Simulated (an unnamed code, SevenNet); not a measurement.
Zone-centre TO phonon frequency of rock-salt MgS: levels of theory against measurement

Reference value: 240 cm⁻¹ (measured, temperature not stated, no zero-point or thermal correction; as tabulated in Chmeruk and Núñez-Valdez (2023), arXiv:2212.11645).

```json
[
 {"level (code)": "SevenNet-0", "value (cm⁻¹)": "208", "cell (Å³/atom)": "17.82", "difference (%)": "-13.3"},
 {"level (code)": "LDA (unnamed code)", "value (cm⁻¹)": "252", "cell (Å³/atom)": "16.87", "difference (%)": "+5.0"},
 {"level (code)": "PBE (unnamed code)", "value (cm⁻¹)": "224", "cell (Å³/atom)": "17.88", "difference (%)": "-6.7"},
 {"level (code)": "r²SCAN (unnamed code)", "value (cm⁻¹)": "237", "cell (Å³/atom)": "17.61", "difference (%)": "-1.2"},
 {"level (code)": "HSE06 (unnamed code)", "value (cm⁻¹)": "235", "cell (Å³/atom)": "17.51", "difference (%)": "-2.1"},
 {"level (code)": "PBE0 (unnamed code)", "value (cm⁻¹)": "234", "cell (Å³/atom)": "17.52", "difference (%)": "-2.5"},
 {"level (code)": "Hartree–Fock (unnamed code)", "value (cm⁻¹)": "190", "cell (Å³/atom)": "18.45", "difference (%)": "-21"}
]
```

Once the reference is moved by up to 3.0 % (a margin picked here for doubts on the reference and the settings, and for temperature and zero-point motion) and values within 0.7 % count as equal, the nearest can be r²SCAN (-1.2 %), HSE06 (-2.1 %), PBE0 (-2.5 %) or LDA (+5.0 %). Of all the levels in the table, Hartree–Fock (-21 %) misses by most. Within 10 %: LDA, PBE, r²SCAN, HSE06, PBE0.

The measured value isn't corrected to a static lattice, so vibrations enter the comparison.  Each level is taken at its own relaxed cell. Cutoffs and k meshes differ between the levels. The unnamed code's density-functional and Hartree–Fock values are scalar-relativistic unless marked +SOC, with PAW data made under PBE.

Machine-learned potentials (SevenNet-0) are trained on DFT data: a solid inside that data is no test of them.

Differences are worked out from the printed values.

The unnamed code is an electronic-structure program.
